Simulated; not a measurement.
**InSb, first-principles data**

InSb:
```yaml
crystal:
  lattice:
    - [0.00000, 3.25957, 3.25957]
    - [3.25957, 0.00000, 3.25957]
    - [3.25957, 3.25957, 0.00000]
  atoms:
    - { symbol: In, position: [0.00000, 0.00000, 0.00000] }
    - { symbol: Sb, position: [0.75000, 0.75000, 0.75000] }
```

Space group F-43m (No. 216), zinc blende; conventional cell a = 6.519 Å, b = 6.519 Å, c = 6.519 Å, α = 90.00°, β = 90.00°, γ = 90.00°.

Method: DFT-PBEsol with PAW potentials. The cell and atoms are relaxed at this level. Other levels are named where they apply.

**Cell and energy**

```yaml
volume_per_atom: 34.63 Å³
density: 5.67 g/cm³
Formation energy from the elements (no fitted shifts): -0.077 eV/atom
```

**Electronic structure**

```yaml
electronic_character: no gap, with almost no states at the Fermi level (zero-gap or semimetallic)
Density of states at the Fermi level: 0.00 states/eV per atom (mean over ±0.08 eV)
HSE06 gap on the PBEsol cell: 0.37 eV (a hybrid on a coarse mesh can open a false gap in a semimetal)
Gap with spin–orbit coupling: none (metallic)
```

**Mechanics**

```yaml
Bulk modulus (Birch–Murnaghan fit): 42.7 GPa
Pressure derivative B′: 4.8
Elastic constants (relaxed ions, GPa): C11 = 61.1, C12 = 33.5, C44 = 27.2
mechanical_stability: stable (all eigenvalues of C positive)
hill_bulk_and_shear_moduli: 42.7 and 20.7 GPa
Young's modulus: 53.5 GPa
Poisson's ratio: 0.29
debye_temperature_from_the_elastic_constants: 195 K
```

**Phonons**

```yaml
highest_zone_centre_frequency: 173 cm⁻¹
zone_centre_stability: no imaginary mode at Γ
```

Measured values beside these (the calculation is for a static lattice, so differences also hold thermal and zero-point effects unless the basis says static lattice):

| quantity | measured | PBEsol | basis and source |
|---|---|---|---|
| gap (eV) | 0.26 | 0.00 (0.00 with spin–orbit coupling) | E0, Γ; static lattice; as given in arXiv:2302.06325 |
| a (Å) | 6.468 | 6.519 | static lattice; 0 K; static lattice: zero-point anharmonic expansion removed; as given in Daniel Mejia-Rodriguez, S. B. Trickey, Physical review. B. (2018), arXiv:1807.09216 |
| B₀ (GPa) | 46.1 | 42.7 | static lattice; 0 K; 0 K value with the zero-point phonon effect removed; as given in Daniel Mejia-Rodriguez, S. B. Trickey, Physical review. B. (2018), arXiv:1807.09216 |
| G_Hill (GPa) | 22.1 | 20.7 | temperature not stated; as given in Cormac Toher, Corey Oses, Jose J. Plata et al., Physical Review Materials (2017), arXiv:1611.05714 |
| C11 (GPa) | 69.2 | 61.1 | 0 K or low temperature; as given in J. Buckeridge, T. D. Veal, C. R. A. Catlow et al., Physical review. B. (2019), arXiv:1907.13063 |
| C12 (GPa) | 37.9 | 33.5 | 0 K or low temperature; as given in J. Buckeridge, T. D. Veal, C. R. A. Catlow et al., Physical review. B. (2019), arXiv:1907.13063 |
| C44 (GPa) | 31.3 | 27.2 | 0 K or low temperature; as given in J. Buckeridge, T. D. Veal, C. R. A. Catlow et al., Physical review. B. (2019), arXiv:1907.13063 |
| ω_TO (cm⁻¹) | 180 | 173 | room temperature; as given in arXiv:1704.04770 |
| ΔH_f (eV/atom) | -0.16 | -0.08 | room temperature; 298 K; as given in Yubo Zhang, Daniil A. Kitchaev, Julia Yang et al., npj Computational Materials (2018), doi:10.1038/s41524-018-0065-z |

The PBEsol relaxation kept the symmetry of its start. As this level gives no gap, shear constants depend on the k-mesh and smearing (Fermi–Dirac, 0.1 eV here). As this level gives no gap, phonon frequencies hold no LO–TO term and depend on the k-mesh and smearing (Fermi–Dirac, 0.1 eV here). The references are the lowest solids computed at this level, not always the standard phases. Spin–orbit coupling is left out wherever it is not named.

Potentials: the earlier of the program's two PAW sets. The files were generated under PBE; for other functionals the program regenerates the frozen cores, and for LDA and PBEsol the local potential too.
